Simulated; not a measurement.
**SiNHO (singlet): one geometry, many settings at a displaced geometry (v1)**

Aim: run SiNHO (singlet) at one geometry under a spread of methods and options, and see what each costs and gives.

The runs use an electronic-structure code, Gaussian basis; the settings change from run to run.

12 further runs of the same task are left out: 6 that didn't finish, 6 set aside as unsound or not needed.

### Step 1. The system

The geometry is a PBE0/def2-TZVP stationary point (not a proven minimum) with its atoms shifted at random (size 0.040 Å).

4 atoms, charge 0, spin multiplicity 1.

Atoms are counted from 1 here; the program's logs count them from 0.

Bond lengths: O1–N2 1.178 Å, N2–Si3 1.694 Å, Si3–H4 1.458 Å. Angles: O1–N2–Si3 173.9°, N2–Si3–H4 84.7°.

### Step 2. CISDTQ/STO-3G

in.yaml reads:

```yaml
crystal:
  periodic: [false, false, false]
  atoms:
    - {symbol: O, position_ang: [-0.021251, -0.017091, 1.689698]}
    - {symbol: N, position_ang: [-0.022084, 0.036668, 0.512580]}
    - {symbol: Si, position_ang: [0.025880, -0.058602, -1.177717]}
    - {symbol: H, position_ang: [-0.076897, 1.394644, -1.127972]}
basis:
  gaussian: {orbitals: STO-3G}
correlation: {active_space: {ras: {orbitals: [8, 0, 5], electrons: 16, max_holes: 4, max_particles: 4}, fixed_orbitals: true}}
accuracy: high
output: {forces: true}
```

Command:

```
$ dft run in.yaml --threads 1 --pin off --events-out ev --progress --plain --max-ram 2393MiB
```

What it wrote:

```text
Functional definition: HF
  name "HF"
  cite "Fock, Z. Phys. 61, 126 (1930) doi:10.1007/BF01340294"
  parent pbe
  exchange = exact_x
  correlation = 0
351 factors; integrals over basis functions are off by at most 3.1e-8 eV
mean field evaluation 1: about -11253.5823 eV, gradient 1.9e1 eV
mean field evaluation 2: about -11253.6661 eV, gradient 1.9e1 eV
mean field evaluation 4: about -11255.1068 eV, gradient 2.7e0 eV
mean field evaluation 8: about -11255.2434 eV, gradient 3.7e-2 eV
mean field -11255.24153339 eV, -413.6224972754 hartree, gradient 2.6e-8 eV, S^2 0.000000; 0 other end points of the search recorded, 0 dependent functions left out
reference -11255.24153339 eV, -413.6224972754 hartree; 15, 15 occupied and 5, 5 virtual orbitals, 351 factors
state -11260.92718736 eV, -413.8314412048 hartree
the calculation of the forces begins
mean field evaluation 16: about -11255.1509 eV, gradient 2.5e-1 eV
Total energy: -11260.92718736 eV, -413.8314412048 hartree
Atom 0 at    -0.021251    -0.017091     1.689698 Å, force     0.002100    -0.786557    10.158384 eV/Å
Atom 1 at    -0.022084     0.036668     0.512580 Å, force     0.037776     0.759982   -10.916939 eV/Å
Atom 2 at     0.025880    -0.058602    -1.177717 Å, force     0.011370    -0.668200     0.977277 eV/Å
Atom 3 at    -0.076897     1.394644    -1.127972 Å, force    -0.051246     0.694776    -0.218722 eV/Å
Dipole moment:     0.004069    -0.021721    -0.041902 e Å
```

Run time: 1.1 s. Hardware: 1 thread of Arm Neoverse V2, shared host.

From the report: 149,661 determinants.

### Step 3. CASCI(8,5)/6-31G

Edit in.yaml of step 2 so:

```diff
@@ -8,5 +8,4 @@
 basis:
-  gaussian: {orbitals: STO-3G}
-correlation: {active_space: {ras: {orbitals: [8, 0, 5], electrons: 16, max_holes: 4, max_particles: 4}, fixed_orbitals: true}}
-accuracy: high
+  gaussian: {orbitals: 6-31G}
+correlation: {active_space: {window: {electrons: 8, orbitals: 5}, fixed_orbitals: true, states: [{multiplicity: 1, weights: [1, 1, 0.5, 1]}, {multiplicity: 3, weights: [1]}]}}
 output: {forces: true}
```

Launched as before.

What it wrote:

```text
Functional definition: HF
  name "HF"
  cite "Fock, Z. Phys. 61, 126 (1930) doi:10.1007/BF01340294"
  parent pbe
  exchange = exact_x
  correlation = 0
673 factors; integrals over basis functions are off by at most 6.0e-8 eV
mean field evaluation 1: about -11387.6832 eV, gradient 2.1e1 eV
mean field evaluation 2: about -11387.7023 eV, gradient 2.1e1 eV
mean field evaluation 4: about -11389.3422 eV, gradient 3.5e0 eV
mean field evaluation 8: about -11389.6168 eV, gradient 1.4e-1 eV
mean field evaluation 16: about -11387.3975 eV, gradient 2.1e1 eV
mean field -11389.61503913 eV, -418.5606325298 hartree, gradient 7.2e-6 eV, S^2 0.000000; 1 other end points of the search recorded, 0 dependent functions left out
reference -11389.61503913 eV, -418.5606325298 hartree; 15, 15 occupied and 18, 18 virtual orbitals, 673 factors
state -11389.91974090 eV, -418.5718301132 hartree
state -11384.83294625 eV, -418.3848938577 hartree
state -11384.04192713 eV, -418.3558244414 hartree
state -11380.56821788 eV, -418.2281679808 hartree
state -11386.20739075 eV, -418.4354037616 hartree
the calculation of the forces begins
Total energy: -11385.23316874 eV, -418.3996017631 hartree
Atom 0 at    -0.021251    -0.017091     1.689698 Å, force     0.135399     0.244148    -0.197217 eV/Å
Atom 1 at    -0.022084     0.036668     0.512580 Å, force    -0.315949    -0.854102     4.978902 eV/Å
Atom 2 at     0.025880    -0.058602    -1.177717 Å, force     0.235154    -0.686958    -3.993623 eV/Å
Atom 3 at    -0.076897     1.394644    -1.127972 Å, force    -0.054605     1.296912    -0.788062 eV/Å
Dipole moment:     0.004547     0.031626    -0.157304 e Å
```

It took 0.6 s on 1 thread of Arm Neoverse V2, shared host.

From the report: 25 determinants; active occupations (of the averaged states) 2.00, 1.95, 1.69, 1.38, 0.98.

### Step 4. BCCD/6-31G

Edit in.yaml of step 3 so:

```diff
@@ -9,3 +9,6 @@
   gaussian: {orbitals: 6-31G}
-correlation: {active_space: {window: {electrons: 8, orbitals: 5}, fixed_orbitals: true, states: [{multiplicity: 1, weights: [1, 1, 0.5, 1]}, {multiplicity: 3, weights: [1]}]}}
+magnetization: {spin_polarized: false}
+hamiltonian: {xc: {name: r2SCAN}}
+correlation: {method: bccd, electrons: outside_noble_gas}
+accuracy: high
 output: {forces: true}
```

Launched as before.

What it wrote:

```text
Functional definition: r2SCAN
  name "r2SCAN"
  cite "Furness, Kaplan, Ning, Perdew & Sun, J. Phys. Chem. Lett. 11, 8208 (2020) doi:10.1021/acs.jpclett.0c02405"
  cite "Furness, Kaplan, Ning, Perdew & Sun, J. Phys. Chem. Lett. 11, 9248 (2020) doi:10.1021/acs.jpclett.0c03077"
  parent r2scan
  parameter k0 = 0.174
  parameter k1 = 0.065
  parameter a1 = 4.9479
  exchange = r2scan_x(k0 = k0, k1 = k1, a1 = a1)
  correlation = r2scan_c
716 factors; integrals over basis functions are off by at most 4.1e-9 eV
mean field evaluation 1: about -11419.1498 eV, gradient 3.8e1 eV
mean field evaluation 2: about -11419.1408 eV, gradient 3.8e1 eV
mean field evaluation 4: about -11421.1989 eV, gradient 2.7e1 eV
mean field evaluation 8: about -11422.6020 eV, gradient 1.9e-1 eV
mean field evaluation 16: about -11422.6008 eV, gradient 1.6e-5 eV
mean field -11422.60084544 eV, -419.7728385529 hartree, gradient 3.6e-8 eV, S^2 0.000000; 1 other end points of the search recorded, 0 dependent functions left out
7 core orbitals not correlated: weight in the atoms' cores, before any rotation towards them, 1.000 or more for the frozen orbitals, at most 0.000 for the correlated occupied ones
reference -11388.37510075 eV, -418.5150656346 hartree; 8, 8 occupied and 18, 18 virtual orbitals, 716 factors
second order -10.48471560 eV of doubles, -0.59697844 eV of singles
cycle   1  -8.47178317 eV  change     2.6e0 eV  update   2.5e-1
cycle   2  -9.49835202 eV  change    -1.0e0 eV  update   1.7e-1
cycle   3  -9.61552410 eV  change   -1.2e-1 eV  update   3.6e-2
cycle   4  -9.71507176 eV  change   -1.0e-1 eV  update   1.5e-2
cycle   5  -9.72598708 eV  change   -1.1e-2 eV  update   7.9e-3
cycle   6  -9.73211146 eV  change   -6.1e-3 eV  update   3.9e-3
cycle   7  -9.73472925 eV  change   -2.6e-3 eV  update   2.1e-3
cycle   8  -9.73471233 eV  change    1.7e-5 eV  update   1.4e-3
cycle   9  -9.73597955 eV  change   -1.3e-3 eV  update   6.9e-4
cycle  10  -9.73664404 eV  change   -6.6e-4 eV  update   1.8e-4
cycle  11  -9.73645852 eV  change    1.9e-4 eV  update   7.8e-5
cycle  12  -9.73662014 eV  change   -1.6e-4 eV  update   3.6e-5
cycle  13  -9.73658430 eV  change    3.6e-5 eV  update   1.3e-5
cycle  14  -9.73658427 eV  change    2.7e-8 eV  update   7.7e-6
cycle  15  -9.73658591 eV  change   -1.6e-6 eV  update   3.5e-6
cycle  16  -9.73658686 eV  change   -9.5e-7 eV  update   2.6e-6
cycle  17  -9.73658933 eV  change   -2.5e-6 eV  update   1.8e-6
cycle  18  -9.73659050 eV  change   -1.2e-6 eV  update   1.2e-6
cycle  19  -9.73658992 eV  change    5.8e-7 eV  update   7.7e-7
cycle  20  -9.73658889 eV  change    1.0e-6 eV  update   3.6e-7
cycle  21  -9.73658934 eV  change   -4.5e-7 eV  update   1.9e-7
cycle  22  -9.73658933 eV  change    1.3e-8 eV  update   9.9e-8
cycle  23  -9.73658778 eV  change    1.5e-6 eV  update   3.2e-7
cycle  24  -9.73658794 eV  change   -1.6e-7 eV  update   1.7e-7
cycle  25  -9.73658781 eV  change    1.3e-7 eV  update   4.8e-8
cycle  26  -9.73658780 eV  change    8.0e-9 eV  update   2.1e-8
cycle  27  -9.73658781 eV  change   -1.0e-8 eV  update   1.1e-8
cycle  28  -9.73658781 eV  change    2.3e-9 eV  update   3.4e-9
cycle  29  -9.73658781 eV  change   7.2e-10 eV  update   1.4e-9
cycle  30  -9.73658781 eV  change   3.1e-10 eV  update  6.0e-10
WARN: the results are in doubt because among natural orbitals full CI differs from the method by -0.123 eV
the calculation of the forces begins
mean field evaluation 32: about -11388.3498 eV, gradient 1.6e1 eV
Total energy: -11398.11168856 eV, -418.8728786369 hartree
Atom 0 at    -0.021251    -0.017091     1.689698 Å, force    -0.014129    -0.337760     3.417624 eV/Å
Atom 1 at    -0.022084     0.036668     0.512580 Å, force    -0.008369     0.376105    -1.766459 eV/Å
Atom 2 at     0.025880    -0.058602    -1.177717 Å, force     0.141864    -1.718992    -1.497892 eV/Å
Atom 3 at    -0.076897     1.394644    -1.127972 Å, force    -0.119366     1.680647    -0.153273 eV/Å
Dipole moment:     0.002100     0.105942    -0.194646 e Å
In doubt: among natural orbitals full CI differs from the method by -0.123 eV
```

Run time: 9.5 s. Hardware: 1 thread of Arm Neoverse V2, shared host.

From the report: correlation -9.7366 eV; largest double amplitude 0.14. Mind the lines of doubt at the end of the log.

### Step 5. BCCD/6-31G*

Edit in.yaml of step 4 so:

```diff
@@ -8,7 +8,6 @@
 basis:
-  gaussian: {orbitals: 6-31G}
-magnetization: {spin_polarized: false}
+  gaussian: {orbitals: "6-31G*"}
+magnetization: {spin_polarized: true, initial_magnetization: 0}
 hamiltonian: {xc: {name: r2SCAN}}
-correlation: {method: bccd, electrons: outside_noble_gas}
-accuracy: high
+correlation: {method: bccd, electrons: valence}
 output: {forces: true}
```

Launched as before.

What it wrote:

```text
Functional definition: r2SCAN
  name "r2SCAN"
  cite "Furness, Kaplan, Ning, Perdew & Sun, J. Phys. Chem. Lett. 11, 8208 (2020) doi:10.1021/acs.jpclett.0c02405"
  cite "Furness, Kaplan, Ning, Perdew & Sun, J. Phys. Chem. Lett. 11, 9248 (2020) doi:10.1021/acs.jpclett.0c03077"
  parent r2scan
  parameter k0 = 0.174
  parameter k1 = 0.065
  parameter a1 = 4.9479
  exchange = r2scan_x(k0 = k0, k1 = k1, a1 = a1)
  correlation = r2scan_c
462 factors; integrals over basis functions are off by at most 1.0e-3 eV
mean field evaluation 1: about -11420.4607 eV, gradient 2.9e1 eV
mean field evaluation 2: about -11420.4589 eV, gradient 2.9e1 eV
mean field evaluation 4: about -11423.4003 eV, gradient 1.8e1 eV
mean field evaluation 8: about -11424.6512 eV, gradient 1.6e-1 eV
mean field evaluation 16: about -11424.6512 eV, gradient 1.6e-5 eV
mean field evaluation 32: about -11424.6476 eV, gradient 1.8e-1 eV
mean field evaluation 64: about -11390.4809 eV, gradient 3.8e1 eV
mean field -11424.65117904 eV, -419.8481869229 hartree, gradient 5.2e-6 eV, S^2 0.000000; 7 other end points of the search recorded, 0 dependent functions left out
7 core orbitals not correlated: weight in the atoms' cores, before any rotation towards them, 1.000 or more for the frozen orbitals, at most 0.000 for the correlated occupied ones
reference -11391.08551582 eV, -418.6146715513 hartree; 8, 8 occupied and 36, 36 virtual orbitals, 462 factors
second order -13.80631960 eV of doubles, -0.60826950 eV of singles
cycle   1  -11.97345496 eV  change     2.4e0 eV  update   2.3e-1
cycle   2  -13.05178160 eV  change    -1.1e0 eV  update   1.7e-1
cycle   3  -13.19309991 eV  change   -1.4e-1 eV  update   3.1e-2
cycle   4  -13.27240371 eV  change   -7.9e-2 eV  update   1.5e-2
cycle   5  -13.28010773 eV  change   -7.7e-3 eV  update   9.3e-3
cycle   6  -13.28500093 eV  change   -4.9e-3 eV  update   5.6e-3
cycle   7  -13.28877334 eV  change   -3.8e-3 eV  update   3.3e-3
cycle   8  -13.28992696 eV  change   -1.2e-3 eV  update   1.9e-3
cycle   9  -13.29049521 eV  change   -5.7e-4 eV  update   6.1e-4
cycle  10  -13.29111961 eV  change   -6.2e-4 eV  update   2.1e-4
cycle  11  -13.29090414 eV  change    2.2e-4 eV  update   8.6e-5
cycle  12  -13.29098427 eV  change   -8.0e-5 eV  update   4.0e-5
cycle  13  -13.29096046 eV  change    2.4e-5 eV  update   1.9e-5
cycle  14  -13.29095960 eV  change    8.6e-7 eV  update   1.2e-5
cycle  15  -13.29097199 eV  change   -1.2e-5 eV  update   8.6e-6
cycle  16  -13.29096695 eV  change    5.0e-6 eV  update   6.3e-6
cycle  17  -13.29097078 eV  change   -3.8e-6 eV  update   3.7e-6
cycle  18  -13.29097057 eV  change    2.1e-7 eV  update   1.7e-6
cycle  19  -13.29096911 eV  change    1.5e-6 eV  update   1.1e-6
cycle  20  -13.29096891 eV  change    1.9e-7 eV  update   3.5e-7
cycle  21  -13.29096898 eV  change   -6.1e-8 eV  update   1.7e-7
WARN: the results are in doubt because among natural orbitals full CI differs from the method by -0.108 eV
the calculation of the forces begins
Total energy: -11404.37648479 eV, -419.1031056522 hartree
Atom 0 at    -0.021251    -0.017091     1.689698 Å, force    -0.023965    -0.148590     0.945114 eV/Å
Atom 1 at    -0.022084     0.036668     0.512580 Å, force     0.051634     0.177425    -1.242376 eV/Å
Atom 2 at     0.025880    -0.058602    -1.177717 Å, force     0.058021    -1.187616     0.289967 eV/Å
Atom 3 at    -0.076897     1.394644    -1.127972 Å, force    -0.085689     1.158782     0.007296 eV/Å
Dipole moment:     0.001347     0.093404    -0.168688 e Å
In doubt: among natural orbitals full CI differs from the method by -0.108 eV
```

It took 18 s on 1 thread of Arm Neoverse V2, shared host; peak memory 0.26 GiB.

From the report: ⟨S²⟩ of the determinant 0.000 (pure singlet: 0.00); correlation -13.2910 eV; largest double amplitude 0.12. The program marks this result as in doubt; its last lines say why.

### Step 6. CCSDT(Q)/B on RHF/6-31G

Edit in.yaml of step 5 so:

```diff
@@ -8,6 +8,7 @@
 basis:
-  gaussian: {orbitals: "6-31G*"}
-magnetization: {spin_polarized: true, initial_magnetization: 0}
-hamiltonian: {xc: {name: r2SCAN}}
-correlation: {method: bccd, electrons: valence}
+  gaussian: {orbitals: 6-31G}
+magnetization: {spin_polarized: false}
+correlation: {method: ccsdt_q_b, electrons: outside_noble_gas}
+accuracy: high
+scf: {omitted_lower_state_checks: [cluster_reference]}
 output: {forces: true}
```

The command is unchanged.

What it wrote:

```text
Functional definition: HF
  name "HF"
  cite "Fock, Z. Phys. 61, 126 (1930) doi:10.1007/BF01340294"
  parent pbe
  exchange = exact_x
  correlation = 0
these checks for a lower state are left out or cut short: cluster_reference
716 factors; integrals over basis functions are off by at most 4.1e-9 eV
mean field evaluation 1: about -11387.6829 eV, gradient 2.1e1 eV
mean field evaluation 2: about -11387.7023 eV, gradient 2.1e1 eV
mean field evaluation 4: about -11389.3422 eV, gradient 3.5e0 eV
mean field evaluation 8: about -11389.6168 eV, gradient 1.4e-1 eV
mean field evaluation 16: about -11389.6150 eV, gradient 1.5e-8 eV
mean field -11389.61503921 eV, -418.5606325326 hartree, gradient 1.5e-8 eV, S^2 0.000000; 1 other end points of the search recorded, 0 dependent functions left out; unrestricted orbitals would lower it
7 core orbitals not correlated: weight in the atoms' cores, before any rotation towards them, 1.000 or more for the frozen orbitals, at most 0.000 for the correlated occupied ones
reference -11389.61503921 eV, -418.5606325326 hartree; 8, 8 occupied and 18, 18 virtual orbitals, 716 factors
second order -8.12031401 eV of doubles, -0.00000000 eV of singles
cycle   1  -7.83654465 eV  change    2.8e-1 eV  update   1.7e-1
cycle   2  -8.48188187 eV  change   -6.5e-1 eV  update   1.0e-1
cycle   3  -8.99022083 eV  change   -5.1e-1 eV  update   7.2e-2
cycle   4  -9.08382997 eV  change   -9.4e-2 eV  update   4.0e-2
cycle   5  -9.06252613 eV  change    2.1e-2 eV  update   2.6e-2
cycle   6  -9.13536740 eV  change   -7.3e-2 eV  update   1.6e-2
cycle   7  -9.15171395 eV  change   -1.6e-2 eV  update   8.0e-3
cycle   8  -9.14926154 eV  change    2.5e-3 eV  update   4.5e-3
cycle   9  -9.15233093 eV  change   -3.1e-3 eV  update   1.9e-3
cycle  10  -9.15428006 eV  change   -1.9e-3 eV  update   1.0e-3
cycle  11  -9.15307197 eV  change    1.2e-3 eV  update   5.1e-4
cycle  12  -9.15375839 eV  change   -6.9e-4 eV  update   2.7e-4
cycle  13  -9.15387506 eV  change   -1.2e-4 eV  update   1.5e-4
cycle  14  -9.15390451 eV  change   -2.9e-5 eV  update   9.7e-5
cycle  15  -9.15383932 eV  change    6.5e-5 eV  update   6.3e-5
cycle  16  -9.15380343 eV  change    3.6e-5 eV  update   4.9e-5
cycle  17  -9.15378253 eV  change    2.1e-5 eV  update   3.4e-5
cycle  18  -9.15376593 eV  change    1.7e-5 eV  update   2.3e-5
cycle  19  -9.15378333 eV  change   -1.7e-5 eV  update   1.2e-5
cycle  20  -9.15379907 eV  change   -1.6e-5 eV  update   8.0e-6
cycle  21  -9.15379819 eV  change    8.8e-7 eV  update   4.3e-6
cycle  22  -9.15380176 eV  change   -3.6e-6 eV  update   2.6e-6
cycle  23  -9.15380305 eV  change   -1.3e-6 eV  update   1.4e-6
cycle  24  -9.15380230 eV  change    7.4e-7 eV  update   8.3e-7
cycle  25  -9.15380187 eV  change    4.3e-7 eV  update   5.4e-7
cycle  26  -9.15380231 eV  change   -4.5e-7 eV  update   3.3e-7
cycle  27  -9.15380218 eV  change    1.4e-7 eV  update   2.2e-7
cycle  28  -9.15380225 eV  change   -7.6e-8 eV  update   1.5e-7
cycle  29  -9.15380230 eV  change   -5.1e-8 eV  update   8.2e-8
cycle  30  -9.15380242 eV  change   -1.2e-7 eV  update   7.5e-8
cycle  31  -9.15380241 eV  change    1.4e-8 eV  update   4.1e-8
cycle  32  -9.15380241 eV  change   -3.4e-9 eV  update   2.2e-8
cycle  33  -9.15380240 eV  change    1.1e-8 eV  update   1.1e-8
cycle  34  -9.15380239 eV  change    1.1e-8 eV  update   7.8e-9
cycle  35  -9.15380238 eV  change    1.2e-8 eV  update   4.5e-9
cycle  36  -9.15380237 eV  change    1.0e-8 eV  update   3.0e-9
cycle  37  -9.15380237 eV  change    1.8e-9 eV  update   1.8e-9
cycle  38  -9.15380236 eV  change    1.3e-9 eV  update   1.1e-9
perturbative correction -0.09075047 eV, -0.0033350181 hartree
the calculation of the forces begins
Total energy: -11398.85959204 eV, -418.9003635830 hartree
Atom 0 at    -0.021251    -0.017091     1.689698 Å, force    -0.008156    -0.509634     4.358629 eV/Å
Atom 1 at    -0.022084     0.036668     0.512580 Å, force    -0.016874     0.560722    -2.531644 eV/Å
Atom 2 at     0.025880    -0.058602    -1.177717 Å, force     0.142325    -1.700574    -1.571535 eV/Å
Atom 3 at    -0.076897     1.394644    -1.127972 Å, force    -0.117295     1.649486    -0.255450 eV/Å
Dipole moment:     0.003477     0.084545    -0.218839 e Å
Checks for a lower state left out: cluster_reference
```

It took 53 s on 1 thread of Arm Neoverse V2, shared host; peak memory 0.57 GiB.

From the report: correlation -9.2446 eV; T1 0.068; largest double amplitude 0.18.

### Step 7. The runs in one table

 † marks a result that the program doubts.

| level | correlated | functions | energy (eV) | time |
| --- | --- | --- | --- | --- |
| CISDTQ/STO-3G | outside noble gas | 20 | -11260.9272 | 1.1 s |
| CASCI(8,5)/6-31G (mean of several states) |  | 33 | -11385.2332 | 0.6 s |
| BCCD/6-31G (on r2SCAN orbitals) † | outside noble gas | 33 | -11398.1117 | 9.5 s |
| BCCD/6-31G* (on r2SCAN orbitals) † | valence | 51 | -11404.3765 | 18 s |
| CCSDT(Q)/B on RHF/6-31G | outside noble gas | 33 | -11398.8596 | 53 s |

### Step 8. What came out

```
quantity                                             value
    runs                                                 5
quickest  CASCI(8,5)/6-31G (mean of several states), 0.6 s
 slowest                     CCSDT(Q)/B on RHF/6-31G, 53 s
```

What this shows: Total energies in different bases, with other cores or another treatment of relativity can't be set against each other. CCSDT(Q)/B on RHF/6-31G took 88 times as long as CASCI(8,5)/6-31G (mean of several states); the jobs differ in more than the method.
